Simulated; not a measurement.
# BH4 (doublet): wave-function methods side by side at distance H1–H2 along a hydrogen transfer = 1.311 Å, cc-pVDZ, part 2 of 2

Gaussian basis; cc-pVDZ, core rule «outside noble gas», up to 1 orbitals frozen. Earlier steps stand in the parts before.

**9. CCSDTQ on ROHF**

File in.yaml:

```yaml
crystal:
  periodic: [false, false, false]
  atoms:
    - {symbol: H, position_ang: [-2.302209, 0.000000, 0.000000]}
    - {symbol: H, position_ang: [-0.991209, 0.000000, 0.000000]}
    - {symbol: B, position_ang: [0.178791, 0.000000, 0.000000]}
    - {symbol: H, position_ang: [0.687865, 0.000000, 1.077008]}
    - {symbol: H, position_ang: [0.687865, 0.000000, -1.077008]}
basis:
  gaussian: {orbitals: cc-pVDZ}
magnetization: {spin_polarized: false, initial_magnetization: 1}
correlation: {method: ccsdtq, electrons: outside_noble_gas}
```

Started as:

```sh
$ dft run in.yaml --threads 2 --pin off --events-out ev --progress --plain --max-ram 24576MiB --backend cuda --devices 0, --max-vram 18GiB
```

Standard output, shortened:

```text
Functional definition: HF
  name "HF"
  cite "Fock, Z. Phys. 61, 126 (1930) doi:10.1007/BF01340294"
  parent pbe
[...]
603 factors; integrals over basis functions are off by at most 2.0e-7 eV
[...]
mean field -731.05900543 eV, -26.8659229198 hartree, gradient 2.5e-6 eV, S^2 0.750000; 0 other end points of the search recorded, 0 dependent functions left out
[...]
1 core orbitals not correlated: weight in the atoms' cores, before any rotation towards them, 1.000 or more for the frozen orbitals, at most 0.000 for the correlated occupied ones
reference -731.05900543 eV, -26.8659229198 hartree; 4, 3 occupied and 29, 30 virtual orbitals, 603 factors
second order -2.63865526 eV of doubles, -0.02861200 eV of singles
cycle   1  -3.18384297 eV  change   -5.2e-1 eV  update   5.0e-2
[...]
cycle  15  -3.42837857 eV  change    2.0e-7 eV  update   2.5e-7
Total energy: -734.48738400 eV, -26.9919135085 hartree
```

It took 13 s on 1 × H100 (card shared with other runs) with 2 threads of AMD EPYC 7R13, shared host; peak host memory 0.82 GiB.

From the report: correlation -3.4284 eV; T1 0.017; largest double amplitude 0.04.

**10. CCSDTQ on UHF**

Changes to in.yaml since step 9:

```diff
@@ -10,3 +10,3 @@
   gaussian: {orbitals: cc-pVDZ}
-magnetization: {spin_polarized: false, initial_magnetization: 1}
+magnetization: {spin_polarized: true, initial_magnetization: 1}
 correlation: {method: ccsdtq, electrons: outside_noble_gas}
```

Same command.

Standard output, shortened:

```text
Functional definition: HF
  name "HF"
  cite "Fock, Z. Phys. 61, 126 (1930) doi:10.1007/BF01340294"
  parent pbe
[...]
603 factors; integrals over basis functions are off by at most 2.0e-7 eV
[...]
mean field -731.10970366 eV, -26.8677860457 hartree, gradient 2.8e-6 eV, S^2 0.755710; 1 other end points of the search recorded, 0 dependent functions left out
1 core orbitals not correlated: weight in the atoms' cores, before any rotation towards them, 1.000 or more for the frozen orbitals, at most 0.000 for the correlated occupied ones
reference -731.10970366 eV, -26.8677860457 hartree; 4, 3 occupied and 29, 30 virtual orbitals, 603 factors
second order -2.62341512 eV of doubles, -0.00000000 eV of singles
cycle   1  -3.13662569 eV  change   -5.1e-1 eV  update   4.9e-2
[...]
cycle  14  -3.37769651 eV  change    5.7e-7 eV  update   4.3e-7
Total energy: -734.48740017 eV, -26.9919141029 hartree
```

Run time: 15 s. Hardware: 1 × H100 (card shared with other runs) with 2 threads of AMD EPYC 7R13, shared host; peak host memory 0.82 GiB.

From the report: ⟨S²⟩ of the determinant 0.756 (pure doublet: 0.75); correlation -3.3777 eV; T1 0.009; largest double amplitude 0.04.

**11. CASSCF and MRCISD+Q, 3 electrons in 3 orbitals**

Changes to in.yaml since step 10:

```diff
@@ -10,3 +10,3 @@
   gaussian: {orbitals: cc-pVDZ}
-magnetization: {spin_polarized: true, initial_magnetization: 1}
-correlation: {method: ccsdtq, electrons: outside_noble_gas}
+magnetization: {spin_polarized: false, initial_magnetization: 1}
+correlation: {method: fic_mrcisd_q, electrons: outside_noble_gas, active_space: {window: {electrons: 3, orbitals: 3}}}
```

Started as:

```sh
$ dft run in.yaml --threads 1 --pin off --events-out ev --progress --plain --max-ram 4096MiB --backend cpu
```

Standard output, shortened:

```text
Functional definition: HF
  name "HF"
  cite "Fock, Z. Phys. 61, 126 (1930) doi:10.1007/BF01340294"
  parent pbe
[...]
305 factors; integrals over basis functions are off by at most 1.2e-3 eV
[...]
mean field -731.05900222 eV, -26.8659228020 hartree, gradient 2.5e-6 eV, S^2 0.750000; 0 other end points of the search recorded, 0 dependent functions left out
reference -731.05900222 eV, -26.8659228020 hartree; 5, 4 occupied and 29, 30 virtual orbitals, 305 factors
state -731.42690763 eV, -26.8794430766 hartree
contracted CI cycle   1: correlation 0.00000000 eV, 0.0000000000 hartree, residual 1.38e1 eV
contracted CI cycle   2: correlation -2.82819700 eV, -0.1039343227 hartree, residual 2.27e0 eV
contracted CI cycle   3: correlation -2.90571742 eV, -0.1067831455 hartree, residual 5.34e-1 eV
contracted CI cycle   4: correlation -2.91028907 eV, -0.1069511506 hartree, residual 1.37e-1 eV
[...]
contracted CI cycle   3: correlation -2.91448829 eV, -0.1071054693 hartree, residual 6.37e-1 eV
contracted CI cycle   4: correlation -2.92180245 eV, -0.1073742595 hartree, residual 1.88e-1 eV
contracted CI cycle   5: correlation -2.92251230 eV, -0.1074003459 hartree, residual 6.63e-2 eV
contracted CI cycle   6: correlation -2.92260557 eV, -0.1074037735 hartree, residual 2.45e-2 eV
contracted CI cycle   7: correlation -2.92261703 eV, -0.1074041948 hartree, residual 7.83e-3 eV
contracted CI cycle   8: correlation -2.92261818 eV, -0.1074042369 hartree, residual 2.35e-3 eV
contracted CI cycle   9: correlation -2.92261828 eV, -0.1074042408 hartree, residual 7.20e-4 eV
state -731.41820559 eV, -26.8791232822 hartree; corrected -734.50183989 eV, -26.9924447526 hartree
state -731.41820559 eV, -26.8791232822 hartree; corrected -734.50183989 eV, -26.9924447526 hartree
WARN: the results are in doubt because another end's mean lies 0.009 eV lower, and its corrected mean 0.009 eV higher
Total energy: -734.50183989 eV, -26.9924447526 hartree
In doubt: another end's mean lies 0.009 eV lower, and its corrected mean 0.009 eV higher
```

It took 0.82 s on 1 thread of AMD EPYC 7R13, shared host.

From the report: 9 determinants; active occupations 1.98, 1.00, 0.02. The program marks this result as in doubt; its last lines say why.

**12. CASSCF and NEVPT2, 3 electrons in 3 orbitals**

Changes to in.yaml since step 11:

```diff
@@ -11,2 +11,2 @@
 magnetization: {spin_polarized: false, initial_magnetization: 1}
-correlation: {method: fic_mrcisd_q, electrons: outside_noble_gas, active_space: {window: {electrons: 3, orbitals: 3}}}
+correlation: {method: sc_nevpt2, electrons: outside_noble_gas, active_space: {window: {electrons: 3, orbitals: 3}}}
```

The command is unchanged.

Standard output, shortened:

```text
Functional definition: HF
  name "HF"
  cite "Fock, Z. Phys. 61, 126 (1930) doi:10.1007/BF01340294"
  parent pbe
[...]
305 factors; integrals over basis functions are off by at most 1.2e-3 eV
[...]
mean field -731.05900222 eV, -26.8659228020 hartree, gradient 2.5e-6 eV, S^2 0.750000; 0 other end points of the search recorded, 0 dependent functions left out
reference -731.05900222 eV, -26.8659228020 hartree; 5, 4 occupied and 29, 30 virtual orbitals, 305 factors
state -731.42690763 eV, -26.8794430766 hartree
state -731.42690763 eV, -26.8794430766 hartree; corrected -733.72419687 eV, -26.9638668988 hartree
state -731.41820559 eV, -26.8791232822 hartree
state -731.41820559 eV, -26.8791232822 hartree; corrected -733.70550131 eV, -26.9631798498 hartree
state -731.42690763 eV, -26.8794430766 hartree; corrected -733.72419687 eV, -26.9638668988 hartree
[...]
Total energy: -733.72419687 eV, -26.9638668988 hartree
```

Run time: 0.46 s. Hardware: 1 thread of AMD EPYC 7R13, shared host.

From the report: 9 determinants; active occupations 1.98, 1.00, 0.02.

**13. Full CI**

Changes to in.yaml since step 12:

```diff
@@ -11,2 +11,2 @@
 magnetization: {spin_polarized: false, initial_magnetization: 1}
-correlation: {method: sc_nevpt2, electrons: outside_noble_gas, active_space: {window: {electrons: 3, orbitals: 3}}}
+correlation: {method: fci, electrons: outside_noble_gas}
```

Started as:

```sh
$ dft run in.yaml --threads 2 --pin off --events-out ev --progress --plain --max-ram 24576MiB --backend cuda --devices 0, --max-vram 18GiB
```

Standard output:

```text
Functional definition: HF
  name "HF"
  cite "Fock, Z. Phys. 61, 126 (1930) doi:10.1007/BF01340294"
  parent pbe
  exchange = exact_x
  correlation = 0
603 factors; integrals over basis functions are off by at most 2.0e-7 eV
mean field evaluation 1: about -729.9516 eV, gradient 1.0e1 eV
mean field evaluation 2: about -729.9514 eV, gradient 1.0e1 eV
mean field evaluation 4: about -731.0428 eV, gradient 9.4e-1 eV
mean field evaluation 8: about -731.0590 eV, gradient 3.5e-5 eV
mean field -731.05900543 eV, -26.8659229198 hartree, gradient 2.5e-6 eV, S^2 0.750000; 0 other end points of the search recorded, 0 dependent functions left out
mean field evaluation 16: about -731.0807 eV, gradient 1.1e0 eV
1 core orbitals not correlated: weight in the atoms' cores, before any rotation towards them, 1.000 or more for the frozen orbitals, at most 0.000 for the correlated occupied ones
reference -731.05900543 eV, -26.8659229198 hartree; 4, 3 occupied and 29, 30 virtual orbitals, 603 factors
state -734.48741229 eV, -26.9919145483 hartree
Total energy: -734.48741229 eV, -26.9919145483 hartree
```

Wall time 7.5 s (1 × H100 (card shared with other runs) with 2 threads of AMD EPYC 7R13, shared host); peak host memory 0.86 GiB.

From the report: 55,991,320 determinants, symmetry A1.

**14. How many determinants matter**

Natural occupations of the FCI state about the gap (report; correlated orbitals 1 to 10): 1.963, 1.958, 1.956, 0.998, 0.020, 0.018, 0.017, 0.016, 0.009, 0.009. The count of effectively unpaired electrons, Σ n²(2 − n)², is 1.03; a single determinant of this spin has 1.

**15. The ladder**

The yardstick is full CI for this spin, exact in this basis with these frozen cores. Rows without a time come out of other runs: HF, MP2 and CCSD of CCSD(T), CCSDT of CCSDT(Q), CASSCF and MRCISD of the multireference runs.

Differences are taken before rounding.

| method | energy from the lowest RHF (meV) | from FCI (meV) | time |
| --- | --- | --- | --- |
| RHF | 0.0 | +3428.4 |  |
| UHF | -50.7 | +3377.7 |  |
| RMP2 | -2667.3 | +761.2 |  |
| UMP2 | -2674.1 | +754.3 |  |
| CISD | -3255.9 | +172.5 | 0.58 s |
| RCCSD | -3367.2 | +61.2 |  |
| UCCSD | -3367.9 | +60.5 |  |
| RCCSD(T) | -3415.6 | +12.8 | 0.55 s |
| UCCSD(T) | -3415.6 | +12.8 | 0.58 s |
| BCCD(T) | -3415.6 | +12.8 | 0.77 s |
| RCCSDT | -3427.0 | +1.4 |  |
| UCCSDT | -3427.0 | +1.4 |  |
| RCCSDT(Q) | -3428.1 | +0.3 | 4.8 s |
| UCCSDT(Q) | -3428.2 | +0.2 | 4.1 s |
| RCCSDTQ | -3428.4 | 0.0 | 13 s (GPU) |
| UCCSDTQ | -3428.4 | 0.0 | 15 s (GPU) |
| CASSCF pair | -367.9 | +3060.5 |  |
| NEVPT2 pair | -2665.2 | +763.2 | 0.46 s |
| FCI | -3428.4 | 0 | 7.5 s (GPU) |

Some runs used a GPU and others CPU threads alone; cost is compared among the CPU runs only.

Among the levels timed on like hardware, those that no quicker one beats, quickest first: NEVPT2 pair (0.46 s, +763.2 meV); RCCSD(T) (0.55 s, +12.8 meV); UCCSD(T) (0.58 s, +12.8 meV); UCCSDT(Q) (4.1 s, +0.2 meV). Runs this short are mostly start-up, so their order is noise.

Not comparable, so not listed: CASSCF and MRCISD+Q, 3 electrons in 3 orbitals (they don't share determinant, frozen orbitals or solution with the rows shown, or repeat one).

**16. What came out**

This closing draws on all 2 parts.

| quantity | value |
| --- | --- |
| FCI below the RHF energy | -3.4284 eV |
| RMP2 from FCI | +761.2 meV |
| UMP2 from FCI | +754.3 meV |
| RCCSD from FCI | +61.2 meV |
| RCCSD(T) from FCI | +12.8 meV |
| UCCSD(T) from FCI | +12.8 meV |
| RCCSDT(Q) from FCI | +0.3 meV |
| UCCSDT(Q) from FCI | +0.2 meV |
| NEVPT2 pair from FCI | +763.2 meV |
| levels within 1 kcal/mol (43 meV) | RCCSD(T), UCCSD(T), BCCD(T), RCCSDT, UCCSDT, RCCSDT(Q), UCCSDT(Q), RCCSDTQ, UCCSDTQ |
| T1 diagnostic | 0.017 |
| effectively unpaired electrons | 1.03 |

In words: RCCSD(T) lands +12.8 meV from the yardstick (0.4 % of the correlation energy). One determinant dominates. These misses are within one basis, not against nature; the frozen cores of restricted and unrestricted runs differ, which can shift their rows.
